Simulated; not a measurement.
System: chalcopyrite CuGaS2. Method: PBE (plane waves, PAW).

Numerical settings: plane-wave cutoff 520 eV, 10×10×10 k mesh, Fermi–Dirac smearing 0.01 eV, no spin polarisation, scalar-relativistic PAW data made under PBE.

Shape and atoms are relaxed at each volume.

The direct gap at Γ against volume; x = 100 ln(V/19.177 Å³). One gap is withheld.

| V (Å³/atom) | x | gap (eV) |
|---|---|---|
| 18.410 | -4.08 | ? |
| 18.793 | -2.02 | 0.748 |
| 19.177 | 0.00 | 0.649 |
| 19.560 | 1.98 | 0.555 |
| 19.944 | 3.92 | 0.466 |

Task: Fit a straight line to the rows shown, give the volume deformation potential and predict the withheld gap.

Result: Means of the 4 rows: x̄ = 0.970, ȳ = 0.6045 eV. Σ(x − x̄)(y − ȳ) = -0.9308 and Σ(x − x̄)² = 19.604, so the slope is -0.0475 eV per unit of x, and the volume deformation potential dE_g/d ln V, in eV, is 100 times this slope, since x = 100 ln(V/19.177 Å³). At x = -4.08: 0.6045 + (-0.0475) × (-4.08 − (0.970)) = 0.844 eV. The run gives 0.852 eV, 0.008 eV above the line, as the curve bends the same way over all rows.

Measured, for comparison: band gap 2.5 eV (temperature not stated, no zero-point or thermal correction, direct or pseudo-direct at Γ; as tabulated in Ghosh et al. (2024), arXiv:2401.16805).

Spin–orbit coupling is not included.

Note: the bulk modulus comes from volumes at which shape and atoms were relaxed.

The program is an electronic-structure code.
